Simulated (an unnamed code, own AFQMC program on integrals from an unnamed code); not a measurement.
# C4H8 (singlet): AFQMC on the coupled-cluster ladder, def2-TZVP, part 2 of 2

unnamed code, Gaussian basis, and an in-house AFQMC program on its integrals; all values are calculated; def2-TZVP, frozen cores. The steps go on from the part before.

### 9 wB97M-V (unrestricted)

in.yaml

```yaml
crystal:
  periodic: [false, false, false]
  atoms:
    - {symbol: C, position_ang: [-0.580133, 1.418227, -0.253890]}
    - {symbol: C, position_ang: [-0.080336, 0.196244, -0.035158]}
    - {symbol: C, position_ang: [0.053299, -0.375854, 1.345460]}
    - {symbol: C, position_ang: [0.382215, -0.688902, -1.154876]}
    - {symbol: H, position_ang: [-0.672044, 1.824398, -1.265335]}
    - {symbol: H, position_ang: [-0.914331, 2.053988, 0.571080]}
    - {symbol: H, position_ang: [-0.515854, -1.316702, 1.438607]}
    - {symbol: H, position_ang: [-0.304857, 0.320304, 2.116725]}
    - {symbol: H, position_ang: [1.105000, -0.625665, 1.567653]}
    - {symbol: H, position_ang: [-0.177806, -1.639770, -1.161590]}
    - {symbol: H, position_ang: [0.258920, -0.210509, -2.136559]}
    - {symbol: H, position_ang: [1.445948, -0.955748, -1.032127]}
basis:
  gaussian: {orbitals: def2-TZVP}
magnetization: {spin_polarized: true, initial_magnetization: 0}
hamiltonian: {xc: {name: wB97M-V}}
output: {orbitals: {seedname: orbitals}}
```

Run with:

```bash
> dft run in.yaml --threads 1 --pin off --events-out ev --progress --plain --max-ram 8192MiB --backend cpu
```

The program printed, shortened:

```text
Functional definition: wB97M-V
  name "wB97M-V"
  cite "Mardirossian & Head-Gordon, J. Chem. Phys. 144, 214110 (2016) doi:10.1063/1.4952647"
  cite "Becke, J. Chem. Phys. 107, 8554 (1997) doi:10.1063/1.475007"
  cite "Vydrov & Van Voorhis, J. Chem. Phys. 133, 244103 (2010) doi:10.1063/1.3521275"
  # Of w^i u^j: cxij and so on, Table III.
[...]
  gx(w, u) = 1 - cx + cx01*u + cx10*w
  gss(w, u) = css00 + css04*u^4 + css10*w + css20*w^2 + css43*w^4*u^3
  gos(w, u) = cos00 + cos10*w + (cos20 + cos21*u)*w^2 + (cos60 + cos61*u)*w^6
[...]
      + integral(e_c_pw_mod_opposite_spin*gos(b97_w_opposite, b97_u_opposite)) + vv10(b, c)
1072 factors; their error is unknown
324 factors; integrals over basis functions are off by at most 1.3e-5 eV
[...]
mean field -4277.19198396 eV, -157.1839062258 hartree, gradient 4.3e-5 eV, S^2 0.000000; 0 other end points of the search recorded, 0 dependent functions left out
reference -4277.19203134 eV, -157.1839079669 hartree; 16, 16 occupied and 156, 156 virtual orbitals, 1072 factors
Total energy: -4277.19203134 eV, -157.1839079669 hartree
```

Wall time 16 s (1 thread of AMD EPYC 7R13 (Zen 3), shared host); peak memory 0.74 GiB.

From the report: ⟨S²⟩ of the determinant 0.000 (pure singlet: 0.00).

### 10 B2PLYP (unrestricted)

in.yaml, as its differences from that of step 9:

```diff
@@ -18,3 +18,3 @@
 magnetization: {spin_polarized: true, initial_magnetization: 0}
-hamiltonian: {xc: {name: wB97M-V}}
-output: {orbitals: {seedname: orbitals}}
+hamiltonian: {xc: {name: B2PLYP}}
+correlation: {electrons: outside_noble_gas}
```

Same command.

The program printed, shortened:

```text
Functional definition: B2PLYP
  name "B2PLYP"
  cite "Grimme, J. Chem. Phys. 124, 034108 (2006) doi:10.1063/1.2148954"
  cite "Becke, Phys. Rev. A 38, 3098 (1988) doi:10.1103/PhysRevA.38.3098"
  cite "Lee, Yang & Parr, Phys. Rev. B 37, 785 (1988) doi:10.1103/PhysRevB.37.785"
[...]
1186 factors; integrals over basis functions are off by at most 1.2e-3 eV
[...]
mean field -4269.51281581 eV, -156.9017020012 hartree, gradient 3.0e-6 eV, S^2 0.000000; 0 other end points of the search recorded, 0 dependent functions left out
4 core orbitals not correlated: weight in the atoms' cores, before any rotation towards them, 1.000 or more for the frozen orbitals, at most 0.000 for the correlated occupied ones
reference -4269.51298386 eV, -156.9017081769 hartree; 12, 12 occupied and 156, 156 virtual orbitals, 1186 factors
second order -21.94631482 eV of doubles, -0.00000000 eV of singles
Total energy: -4275.43848886 eV, -157.1194664693 hartree
```

Wall time 8.5 s (1 thread of AMD EPYC 7R13 (Zen 3), shared host); peak memory 2.9 GiB.

From the report: ⟨S²⟩ of the determinant 0.000 (pure singlet: 0.00).

### 11 Phaseless AFQMC, CISD trial on RHF

It reads the integrals that the CCSD(T) run on this determinant wrote.

Run with:

```bash
> afqmc ham --method phaseless --trial cisd --walkers 600 --populations 10 --least-time 60 --time-step 0.005 --steps-per-block 50 --equilibration-blocks 28 --max-blocks 4000 --target-error 0.0003 --factor-cut 1e-05 --seed 3481 --release-times 0.21,0.42,0.63,0.9 --release-step 0.03 --release-every 5 --taylor-order 6
```

The program printed:

```text
orbitals 168  electrons 12 12  factors 1186 of 1186
reference energy -156.16870113 Eh
CCSD correlation -0.70986772 Eh in 11 cycles, weight of the determinant in the CISD state 0.7879
energy of the start -156.878561 Eh
 block  time / (1/Eh)  mean weight  energy / Eh
     1     0.250  0.9990  -156.854765
     2     0.500  0.9999  -156.872306
     3     0.750  1.0001  -156.883353
     4     1.000  0.9986  -156.895047
     5     1.250  0.9984  -156.900214
     6     1.500  0.9989  -156.904993
     7     1.750  1.0013  -156.908096
     8     2.000  0.9995  -156.903506
     9     2.250  1.0004  -156.913342
    10     2.500  0.9989  -156.921895
    13     3.250  1.0009  -156.913139
    19     4.750  0.9991  -156.908985
    25     6.250  1.0002  -156.909881
    31     7.750  1.0007  -156.911282
    37     9.250  1.0000  -156.913688
    43    10.750  0.9999  -156.905942
    49    12.250  0.9988  -156.907853
    55    13.750  1.0004  -156.912102
    61    15.250  0.9991  -156.911576
    67    16.750  0.9997  -156.910906
    73    18.250  1.0009  -156.907906
    79    19.750  0.9993  -156.907827
    85    21.250  1.0002  -156.905257
    91    22.750  1.0006  -156.907453
    97    24.250  1.0010  -156.910654
   103    25.750  0.9996  -156.914481
   109    27.250  1.0010  -156.911811
   115    28.750  1.0013  -156.910072
   121    30.250  1.0006  -156.906319
   127    31.750  1.0014  -156.909895
   133    33.250  0.9992  -156.910534
   139    34.750  1.0003  -156.905988
   145    36.250  1.0011  -156.907846
   151    37.750  1.0012  -156.905625
   157    39.250  1.0009  -156.913351
   163    40.750  1.0022  -156.909078
   169    42.250  0.9988  -156.910600
   175    43.750  1.0008  -156.906804
   181    45.250  1.0004  -156.903830
   187    46.750  1.0000  -156.907077
   193    48.250  1.0009  -156.906864
   199    49.750  0.9997  -156.913338
   205    51.250  0.9995  -156.909590
   211    52.750  1.0012  -156.911768
   217    54.250  1.0006  -156.916273
   223    55.750  1.0009  -156.908053
   229    57.250  1.0002  -156.911292
   235    58.750  1.0002  -156.907757
   241    60.250  0.9990  -156.909050
   247    61.750  0.9986  -156.906004
   253    63.250  1.0012  -156.906576
   259    64.750  1.0003  -156.919702
   265    66.250  1.0004  -156.917827
error from the spread of 10 populations
released: time / (1/Eh)  energy / Eh  error  mean overlap
  0.21  -156.908648  0.000741  0.9978
  0.42  -156.909295  0.000601  0.9932
  0.63  -156.910251  0.000685  0.9841
  0.90  -156.911584  0.000982  0.9704
energy -156.909246 +/- 0.000507 Eh
```

Energy -4269.7181 ± 0.0138 eV. Caveats: constraint bias not in the error; error above the target.

### 12 Phaseless AFQMC, single-determinant trial on RHF

It reads the integrals that the CCSD(T) run on this determinant wrote.

Run with:

```bash
> afqmc ham --method phaseless --trial hf --walkers 600 --populations 10 --least-time 40 --time-step 0.005 --steps-per-block 20 --equilibration-blocks 112 --max-blocks 4000 --target-error 0.0014999999999999998 --factor-cut 1e-05 --seed 9178 --taylor-order 6
```

The program printed:

```text
orbitals 168  electrons 12 12  factors 1186 of 1186
reference energy -156.16870113 Eh
CCSD correlation -0.70986772 Eh in 11 cycles, weight of the determinant in the CISD state 0.7879
energy of the start -156.168701 Eh
 block  time / (1/Eh)  mean weight  energy / Eh
     1     0.100  1.0032  -156.371013
     2     0.200  1.0052  -156.505914
     3     0.300  1.0037  -156.607086
     4     0.400  1.0052  -156.663538
     5     0.500  1.0039  -156.710754
     6     0.600  1.0033  -156.752358
     7     0.700  1.0030  -156.782255
     8     0.800  1.0024  -156.794466
     9     0.900  0.9998  -156.818685
    10     1.000  1.0006  -156.826240
    21     2.100  1.0000  -156.916634
    41     4.100  1.0006  -156.895312
    61     6.100  0.9992  -156.938625
    81     8.100  1.0004  -156.918997
   101    10.100  1.0006  -156.902160
   121    12.100  1.0001  -156.904810
   141    14.100  0.9997  -156.893356
   161    16.100  1.0011  -156.899394
   181    18.100  1.0009  -156.908246
   201    20.100  1.0000  -156.910084
   221    22.100  1.0009  -156.921865
   241    24.100  1.0003  -156.911998
   261    26.100  0.9991  -156.926011
   281    28.100  1.0004  -156.922594
   301    30.100  0.9998  -156.907050
   321    32.100  1.0021  -156.919838
   341    34.100  0.9992  -156.906822
   361    36.100  1.0011  -156.904867
   381    38.100  0.9972  -156.921155
   401    40.100  1.0003  -156.895458
   421    42.100  0.9991  -156.893152
   441    44.100  1.0008  -156.940821
   461    46.100  0.9998  -156.893663
   481    48.100  1.0003  -156.914764
   501    50.100  0.9991  -156.933825
   521    52.100  1.0007  -156.906345
   541    54.100  0.9995  -156.921678
   561    56.100  0.9997  -156.924648
   581    58.100  0.9992  -156.911799
   601    60.100  1.0002  -156.887759
   621    62.100  1.0020  -156.944243
   641    64.100  1.0008  -156.898455
   661    66.100  0.9991  -156.927105
   681    68.100  1.0006  -156.923843
   701    70.100  0.9994  -156.900922
   721    72.100  0.9993  -156.897534
   741    74.100  1.0008  -156.904850
   761    76.100  0.9978  -156.895284
   781    78.100  0.9986  -156.882711
   801    80.100  0.9979  -156.922225
error from the spread of 10 populations
energy -156.914089 +/- 0.001855 Eh
```

Hardware: 1 × NVIDIA H100 80GB HBM3 with 2 threads of AMD EPYC 7R13 (Zen 3), shared host.

Energy -4269.8499 ± 0.0505 eV. Caveats: constraint bias not in the error.

### 13 UHF

in.yaml, as its differences from that of step 10:

```diff
@@ -18,3 +18,3 @@
 magnetization: {spin_polarized: true, initial_magnetization: 0}
-hamiltonian: {xc: {name: B2PLYP}}
-correlation: {electrons: outside_noble_gas}
+hamiltonian: {xc: hf}
+output: {orbitals: {seedname: orbitals}}
```

Run with:

```bash
> dft run in.yaml --threads 1 --pin off --events-out ev --progress --plain --max-ram 24576MiB --backend cuda --devices 0, --max-vram 18GiB
```

The program printed:

```text
Functional definition: HF
  name "HF"
  cite "Fock, Z. Phys. 61, 126 (1930) doi:10.1007/BF01340294"
  parent pbe
  exchange = exact_x
  correlation = 0
1284 factors; their error is unknown
mean field evaluation 1: about -4246.0117 eV, gradient 2.5e1 eV
mean field evaluation 2: about -4249.0111 eV, gradient 9.2e0 eV
mean field evaluation 4: about -4249.4996 eV, gradient 7.3e-1 eV
mean field evaluation 8: about -4249.5663 eV, gradient 4.0e-1 eV
mean field evaluation 16: about -4249.5668 eV, gradient 8.0e-5 eV
mean field evaluation 32: about -4247.0771 eV, gradient 9.4e0 eV
mean field -4249.56681915 eV, -156.1687001438 hartree, gradient 1.2e-5 eV, S^2 0.000000; 0 other end points of the search recorded, 0 dependent functions left out
reference -4249.56681915 eV, -156.1687001438 hartree; 16, 16 occupied and 156, 156 virtual orbitals, 1284 factors
Total energy: -4249.56681915 eV, -156.1687001438 hartree
```

Wall time 6.5 s (1 × NVIDIA H100 80GB HBM3 with 1 thread of AMD EPYC 7R13 (Zen 3), shared host); peak host memory 4.1 GiB.

From the report: ⟨S²⟩ of the determinant 0.000 (pure singlet: 0.00).

### 14 AFQMC on the ladder

On the RHF determinant, counted from CCSD(T) (a yardstick, not exact):

```csv
level,energy (eV),from CCSD(T) (kcal/mol),statistical error (kcal/mol)
HF,-4249.5668,+463.76,
MP2,-4267.6095,+47.68,
CCSD,-4268.8833,+18.31,
CCSD(T),-4269.6773,0.00,
"Phaseless AFQMC, CISD trial, step 0.005, 600 walkers",-4269.7181,-0.94,0.32
"Phaseless AFQMC, single-determinant trial, step 0.005, 600 walkers",-4269.8499,-3.98,1.16
```

The functionals' totals stand on their own zeros and serve differences with other points: PBE -4273.622 eV; r2SCAN -4276.979 eV; PBE0 -4274.361 eV; B3LYP -4280.096 eV; wB97M-V -4277.192 eV; B2PLYP -4275.438 eV.

### 15 Summary of results

What follows sums up all 2 parts.

```
                                                     quantity                  value
              Phaseless AFQMC, CISD trial on RHF from CCSD(T)  -0.94 ± 0.32 kcal/mol
Phaseless AFQMC, single-determinant trial on RHF from CCSD(T)  -3.98 ± 1.16 kcal/mol
```

**Reading.** On RHF the phaseless walk with the CISD trial lies -0.94 kcal/mol from CCSD(T), within three error bars. Error bars are statistical and leave out the constraint, the time step and what remains of the start.
